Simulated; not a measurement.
Na (bcc (W type)): measured values beside static-lattice DFT from the program (plane waves, PAW), each functional on its own relaxed cell.

Basis and source of the measured values:
- a, V: static lattice; 0 K; static lattice: zero-point anharmonic expansion removed; as given in Daniel Mejia-Rodriguez, S. B. Trickey, Physical review. B. (2018), arXiv:1807.09216
- B₀: static lattice; 0 K; 0 K value with the zero-point phonon effect removed; as given in Daniel Mejia-Rodriguez, S. B. Trickey, Physical review. B. (2018), arXiv:1807.09216
- C11, C12, C44: temperature not stated; as given in arXiv:1601.06701

```tsv
quantity	measured	LDA	PBE	PBEsol
a (Å)	4.214	4.053	4.197	4.171
V (Å³/atom)	37.42	33.29	36.97	36.29
B₀ (GPa)	7.9	9.1	7.8	7.9
C11 (GPa)	8.2	10.2	8.7	8.8
C12 (GPa)	6.7	8.6	7.3	7.4
C44 (GPa)	5.5	7.0	6.2	6.4
```

Errors where the measurement is reduced to the static lattice: a: LDA -3.8 %, PBE -0.4 %, PBEsol -1.0 %; V: LDA -11.0 %, PBE -1.2 %, PBEsol -3.0 %; B₀: LDA 15.8 %, PBE -1.6 %, PBEsol -0.2 %.

Where the basis is not the static lattice, differences also hold thermal and zero-point effects, which the calculations leave out.

All cells were relaxed under the symmetry of their starts (and spin orders); stability against distortions was not tested throughout.

Potentials: the earlier of the program's two PAW sets. The files were generated under PBE; for other functionals the program regenerates the frozen cores, and for LDA and PBEsol the local potential too.

The program is a plane-wave DFT code.
